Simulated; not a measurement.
# AlF3 (singlet): trial inputs and their diagnosis

4 inputs are run for AlF3 (singlet) as typed; the log has to tell whether the result can be used and what must change.

The runs use an electronic-structure code, Gaussian basis; the settings change from run to run.

9 further runs of the same task are left out: 5 that didn't finish, 4 set aside as unsound or not needed.

### Step 1. The geometry

The geometry is a PBE0/def2-TZVP stationary point (not a proven minimum).

4 atoms, charge 0, spin multiplicity 1.

Atoms are counted from 1 here; the program's logs count them from 0.

Bond lengths: Al1–F2 1.629 Å, Al1–F3 1.629 Å, Al1–F4 1.629 Å. Angles: F2–Al1–F3 120.0°, F2–Al1–F4 120.0°, F3–Al1–F4 120.0°.

### Step 2. Attempt 1

Input file in.yaml:

```yaml
crystal:
  periodic: [false, false, false]
  atoms:
    - {symbol: Al, position_ang: [1.678998, 0.012702, 0.049867]}
    - {symbol: F, position_ang: [1.628998, 0.012702, -0.000133]}
    - {symbol: F, position_ang: [-0.825499, 1.404401, -0.002533]}
    - {symbol: F, position_ang: [-0.803499, -1.417102, 0.002667]}
basis:
  gaussian: {orbitals: STO-3G, fitting: {mean_field: def2-universal-jkfit}}
magnetization: {spin_polarized: true, initial_magnetization: 0}
hamiltonian: {xc: hf}
output: {forces: true, orbitals: {seedname: orbitals}}
```

On the command line:

```
$ dft run in.yaml --threads 1 --pin off --events-out ev --progress --plain --max-ram 2393MiB
```

Output (excerpt; [...] marks lines left out):

```text
Functional definition: HF
  name "HF"
  cite "Fock, Z. Phys. 61, 126 (1930) doi:10.1007/BF01340294"
  parent pbe
[...]
359 factors; integrals over basis functions are off by at most 8.0e-3 eV
[...]
mean field 1647.09940602 eV, 60.5297867273 hartree, gradient 2.0e-9 eV, S^2 1.906474; 13 other end points of the search recorded, 0 dependent functions left out
[...]
reference 1647.09940602 eV, 60.5297867273 hartree; 20, 20 occupied and 4, 4 virtual orbitals, 359 factors
Total energy: 1647.09940602 eV, 60.5297867273 hartree
Atom 0 at     1.678998     0.012702     0.049867 Å, force 223756.380849    -1.864545 223771.866046 eV/Å
Atom 1 at     1.628998     0.012702    -0.000133 Å, force -223757.674023     1.747109 -223772.182816 eV/Å
Atom 2 at    -0.825499     1.404401    -0.002533 Å, force     0.523277    -0.287825     0.128129 eV/Å
Atom 3 at    -0.803499    -1.417102     0.002667 Å, force     0.769897     0.405261     0.188640 eV/Å
Dipole moment:     0.459301    -0.028702     0.327799 e Å
```

It took 3.7 s on 1 thread of Arm Neoverse V1, shared host.

Diagnosis: The run converged, which proves nothing about the input. One atom lies on top of another. The shortest distance is 0.07 Å, against 1.63 Å in the geometry of step 1. Its energy belongs to another geometry. Cure: restore its position.

### Step 3. Attempt 2

Input file in.yaml:

```yaml
crystal:
  periodic: [false, false, false]
  atoms:
    - {symbol: Al, position_ang: [0.000000, 0.000000, 0.000000]}
    - {symbol: F, position_ang: [1.628998, 0.012702, -0.000133]}
    - {symbol: F, position_ang: [-0.825499, 1.404401, -0.002533]}
    - {symbol: F, position_ang: [-0.803499, -1.417102, 0.002667]}
basis:
  gaussian: {orbitals: STO-3G}
magnetization: {spin_polarized: false}
correlation: {method: sc_nevpt2, electrons: outside_noble_gas}
output: {forces: true}
```

Launched as before.

Output:

```text
Error: this correlation method needs an active space: name one as the reference
```

Wall time 0.03 s (1 thread of Arm Neoverse V1, shared host).

Diagnosis: The run was refused. This method needs an active space and has none. Cure: add an active_space block.

### Step 4. Attempt 3

Input file in.yaml:

```yaml
crystal:
  periodic: [false, false, false]
  atoms:
    - {symbol: Al, position_ang: [0.000000, 0.000000, 0.000000]}
    - {symbol: F, position_ang: [1.628998, 0.012702, -0.000133]}
    - {symbol: F, position_ang: [-0.825499, 1.404401, -0.002533]}
    - {symbol: F, position_ang: [-0.803499, -1.417102, 0.002667]}
basis:
  gaussian: {orbitals: cc-pVDZ}
correlation: {method: fic_mrcisd_q, electrons: outside_noble_gas, active_space: {window: {electrons: 2, orbitals: 2}}}
scf: {lower_state_search: off}
magnetization: {spin_polarized: true, initial_magnetization: 0}
```

The command is unchanged.

Output:

```text
Error: invalid value for `correlation.active_space`: it starts from restricted Hartree–Fock orbitals; set hamiltonian.xc: hf without magnetization.spin_polarized
```

It took 0.03 s on 1 thread of Arm Neoverse V1, shared host.

Diagnosis: The run was refused. An active space is asked on unrestricted orbitals. Fix: drop spin_polarized: true.

### Step 5. Attempt 4

Input file in.yaml:

```yaml
crystal:
  periodic: [false, false, false]
  atoms:
    - {symbol: Al, position_ang: [1.628998, 0.012702, 0.049867]}
    - {symbol: F, position_ang: [1.628998, 0.012702, -0.000133]}
    - {symbol: F, position_ang: [-0.825499, 1.404401, -0.002533]}
    - {symbol: F, position_ang: [-0.803499, -1.417102, 0.002667]}
basis:
  gaussian: {orbitals: STO-3G}
correlation: {method: fic_mrcisd_q_relaxed, electrons: valence, active_space: {window: {electrons: 2, orbitals: 3}}}
```

The command is unchanged.

Output (excerpt; [...] marks lines left out):

```text
Functional definition: HF
  name "HF"
  cite "Fock, Z. Phys. 61, 126 (1930) doi:10.1007/BF01340294"
  parent pbe
[...]
307 factors; integrals over basis functions are off by at most 3.9e-5 eV
[...]
a density is far from that of the atoms, so the factors are made again for it
328 factors; integrals over basis functions are off by at most 1.1e-5 eV
[...]
mean field 11002.95895679 eV, 404.3512835887 hartree, gradient 2.3e-6 eV, S^2 0.000000; 2 other end points of the search recorded, 0 dependent functions left out; unrestricted orbitals would lower it
reference 11002.95895679 eV, 404.3512835887 hartree; 20, 20 occupied and 4, 4 virtual orbitals, 328 factors
state 10998.94597829 eV, 404.2038093488 hartree
contracted CI cycle   1: correlation 0.00000000 eV, 0.0000000000 hartree, residual 6.48e0 eV
contracted CI cycle   2: correlation -1.52176392 eV, -0.0559237926 hartree, residual 3.01e0 eV
contracted CI cycle   3: correlation -2.10866305 eV, -0.0774919379 hartree, residual 1.77e0 eV
[...]
contracted CI cycle  18: correlation -2.22321584 eV, -0.0817016751 hartree, residual 8.46e-3 eV
contracted CI cycle  19: correlation -2.22321750 eV, -0.0817017363 hartree, residual 5.62e-3 eV
contracted CI cycle  20: correlation -2.22321851 eV, -0.0817017732 hartree, residual 4.65e-3 eV
contracted CI cycle  21: correlation -2.22321918 eV, -0.0817017980 hartree, residual 3.86e-3 eV
contracted CI cycle  22: correlation -2.22321954 eV, -0.0817018111 hartree, residual 2.16e-3 eV
state 10998.94598953 eV, 404.2038097617 hartree; corrected 10996.04137555 eV, 404.0970671668 hartree
state 10998.94598953 eV, 404.2038097617 hartree; corrected 10996.04137555 eV, 404.0970671668 hartree
the orbitals are reached from a further start. From the first start the search ends at 10998.98505232 eV, 404.2052452928 hartree
WARN: 1 active orbitals are nearly empty or full. The corrections depend on them more than the energy does, and are more stable in an active space without them
WARN: the results are in doubt because another end's mean lies 0.000 eV lower, and its corrected mean 0.010 eV higher
Total energy: 10996.04137555 eV, 404.0970671668 hartree
In doubt: another end's mean lies 0.000 eV lower, and its corrected mean 0.010 eV higher
```

Wall time 6 s (1 thread of Arm Neoverse V1, shared host).

Diagnosis: The run converged, which proves nothing about the input. One atom lies on top of another. The shortest distance is 0.05 Å, against 1.63 Å in the geometry of step 1. Its energy belongs to another geometry. To mend it, restore its position.

### Step 6. Summary

| attempt | level | ended | cause | time |
| --- | --- | --- | --- | --- |
| 1 | HF/STO-3G | converged | one atom lies on top of another | 3.7 s |
| 2 | 'sc_nevpt2'/STO-3G | refused | this method needs an active space and has none | 0.03 s |
| 3 | MRCISD+Q(2,2)/cc-pVDZ | refused | an active space is asked on unrestricted orbitals | 0.03 s |
| 4 | MRCISD+Q(relaxed)(2,3)/STO-3G | converged | one atom lies on top of another | 6 s |

2 converged, 2 refused. The input that converges on a wrong geometry or spin is the dangerous one: no error points at it, so geometry and ⟨S²⟩ have to be checked.
